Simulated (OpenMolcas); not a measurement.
**SO2 (sulfur dioxide): TPSSh/cc-pVQZ (Cholesky decomposition)**

Aim: the vertical ionisation energy of SO2 (sulfur dioxide) at TPSSh/cc-pVQZ (Cholesky decomposition), from 2 runs. 

Program for the calculation: OpenMolcas 26.06.

**The experiment to reproduce.**

NIST CCCBDB quotes, for the gas: vertical ionisation energy 12.5 eV; dipole moment 1.63 D.

How close the calculation comes is told below.

### Step 1. The molecule

The species is SO2 (3 atoms), meant as a singlet with charge 0. As SMILES, `O=S=O`. The coordinates come from a PBE0-D4/def2-TZVP relaxation.

Bond lengths: O1–S2 1.431 Å, S2–O3 1.431 Å. Angles: O1–S2–O3 118.9°.

### Step 2. A single-point energy at TPSSh/cc-pVQZ (Cholesky decomposition)

Contents of job.input:

```
* O2S Kohn-Sham DFT
&GATEWAY
BasLib=$CurrDir
Coord
3
angstrom
O       -0.974420       0.645900      -0.459510
S        0.269520       0.357380       0.186790
O        0.704900      -1.003280       0.272720
Basis=cc-pVQZ
Group=NoSym
&SEWARD
High
&SCF
KSDFT=HYB_MGGA_XC_TPSSH
PrOrbitals=0
```

The basis set cc-pVQZ is read from a file made from the Basis Set Exchange's data (not shown).

Command:

```console
export MOLCAS_MEM=1860
pymolcas job.input > job.log
```

The program printed, shortened:

```text
--- Start Module: gateway ---
[...]
--- Stop Module: gateway /rc=_RC_ALL_IS_WELL_ ---
--- Start Module: seward ---
[...]
      Basis functions          169
--- Stop Module: seward /rc=_RC_ALL_IS_WELL_ ---
[...]
--- Start Module: scf ---
[...]
       Convergence after  13 Iterations
[...]
::    Total KS-DFT energy                            -548.7305822395
[...]
      Total spin, S                                     0.0000000000
[...]
      Total electronic charge=   32.000000
      Total            charge=   -0.000000
[...]
      Dipole Moment (debye):
      Origin of the operator (angstrom)=    0.0673    0.0893    0.0467
                   X=  8.8101E-01               Y=  1.1682E+00               Z=  6.1059E-01           Total=  1.5855E+00
      Quadrupole Moment (debye*angstrom):
[...]
--- Stop Module: scf /rc=_RC_ALL_IS_WELL_ ---
[...]
```

It took 43 s on 1 thread of Arm Neoverse V1, shared host; peak memory 0.21 GiB.

### Step 3. The doublet cation

job.input: that of step 2 with these lines changed.

```diff
@@ -1,2 +1,2 @@
-* O2S Kohn-Sham DFT
+>>> EXPORT MOLCAS_PRINT=2
 &GATEWAY
@@ -14,2 +14,5 @@
 &SCF
+UHF
+Charge=1
+Spin=2
 KSDFT=HYB_MGGA_XC_TPSSH
```

The basis set cc-pVQZ is read from a file made from the Basis Set Exchange's data (not shown).

Command:

```console
export MOLCAS_MEM=1860
pymolcas job.input > job.log
```

The program printed, shortened:

```text
--- Start Module: gateway ---
[...]
--- Stop Module: gateway /rc=_RC_ALL_IS_WELL_ ---
--- Start Module: seward ---
[...]
      Basis functions          169
--- Stop Module: seward /rc=_RC_ALL_IS_WELL_ ---
[...]
--- Start Module: scf ---
[...]
       Convergence after  15 Iterations
[...]
::    Total KS-DFT energy                            -548.2834511309
[...]
      Total spin, S                                     0.5043143687
[...]
      Total electronic charge=   31.000000
      Total            charge=    1.000000
[...]
      Dipole Moment (debye):
      Origin of the operator (angstrom)=    0.0673    0.0893    0.0467
                   X=  9.1238E-01               Y=  1.2098E+00               Z=  6.3232E-01           Total=  1.6419E+00
      Center of Charge (angstrom)
[...]
--- Stop Module: scf /rc=_RC_ALL_IS_WELL_ ---
[...]
```

Wall time 75 s (1 thread of Arm Neoverse V1, shared host); peak memory 0.21 GiB.

### Step 4. What came out

Level: TPSSh/cc-pVQZ (Cholesky decomposition).

| quantity | value |
| --- | --- |
| singlet SO2: total energy | -548.73058 Eh |
| singlet SO2: dipole moment | 1.59 D |
| singlet SO2: HOMO energy | -8.68 eV |
| singlet SO2: LUMO energy | -3.91 eV |
| singlet SO2: HOMO–LUMO gap | 4.77 eV |
| doublet cation: total energy | -548.28345 Eh |
| doublet cation: HOMO energy (highest over α and β) | -17.84 eV |
| doublet cation: LUMO energy (lowest over α and β) | -15.68 eV |
| doublet cation: ⟨S²⟩ | 0.759 |
| vertical ionisation energy (to the doublet cation) | 12.167 eV |

What this shows: This program's gradients are faulty for this kind of reference, so any forces in the log (doublet cation) can't be trusted; the energy can. Removing an electron at fixed nuclei costs 12.17 eV (1174 kJ/mol). The negative HOMO energy of the first species, 8.68 eV, lies 3.49 eV below that difference. The measured vertical value is 12.50 eV (NIST CCCBDB): this level is 0.33 eV (2.7 %) too low. At TPSSh/cc-pVQZ: The measured dipole moment is 1.63 D (NIST CCCBDB); the computed value is 0.04 D (2.7 %) too low. Mulliken charges (doublet cation) run from -0.05 on O1 to +1.10 on S2; in a basis this large or diffuse they mean little.
